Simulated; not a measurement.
With PBEsol in a plane-wave PAW code, InAgSe2 in the chalcopyrite structure (I-42d) relaxes to a = 6.063 Å, c = 11.877 Å. Ag has 4 nearest neighbours from 2.61 Å (tetrahedral); Se has 4 nearest neighbours from 2.61 Å (tetrahedral); In has 4 nearest neighbours from 2.61 Å (tetrahedral). Against the elements it lies at -0.37 eV/atom, with no fitted shifts.

Electronic character in PBEsol: no gap, with almost no states at the Fermi level (zero-gap or semimetallic). HSE06 on the same cell gives 0.87 eV (the compound is a measured semiconductor, so the missing gap is PBEsol's underestimate). Gap from PBEsol with spin–orbit coupling: about 0.03 eV on the mesh and path.

An equation-of-state fit gives a bulk modulus of 54.0 GPa.

Measured, for comparison: gap (eV) 1.24 [direct or pseudo-direct at Γ; temperature not stated; as given in Arghya Ghosh, Subrata Jana, Dimple Rani et al., Physical review. B. (2024), arXiv:2401.16805] against 0.00 (0.03 with spin–orbit coupling). The calculation is for a static lattice.

Symmetry was held in the PBEsol relaxation. The run is not spin-polarised. The references are the lowest solids computed at this level, not always the standard phases. Spin–orbit coupling is left out wherever it is not named.

Potentials: the later of the program's two PAW sets.
